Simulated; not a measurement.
In the unnamed program at the PBE level (PAW), ZrS₃ in the monoclinic phase (P2_1/m; Zr on 2e, S on 2e, S on 2e, S on 2e) relaxes to a = 5.194 Å, b = 3.650 Å, c = 9.893 Å, β = 95.4°. Its formation energy from the elements is -119 kJ/mol of atoms, with no fitted shifts.

It is gapped at this level: 1.14 eV (indirect).

Measured, for comparison: gap (eV) 1.91 [measured, cited; temperature not stated; phase assumed; as given in Joshua O Island, Aday J Molina-Mendoza, Mariam Barawi et al., 2D Materials (2017), arXiv:1702.01865] against 1.14 (no spin–orbit coupling). The calculation is for a static lattice.

The workflow started from a Materials Project entry (that database holds measured and hypothetical structures alike); the Crystallography Open Database copy checked does not list it. Its standing as an ambient phase is unchecked. Symmetry was held in the PBE relaxation; its stability against distortions is not shown here. No spin polarisation was allowed. A crystal of weakly bound layers computed without a dispersion correction: the cell and the soft elastic constants depend strongly on that. The references are the lowest solids computed at this level, not always the standard phases. Scalar-relativistic: spin–orbit coupling is off unless named, which matters more the heavier the elements.

Potentials: the later of the program's two PAW sets.
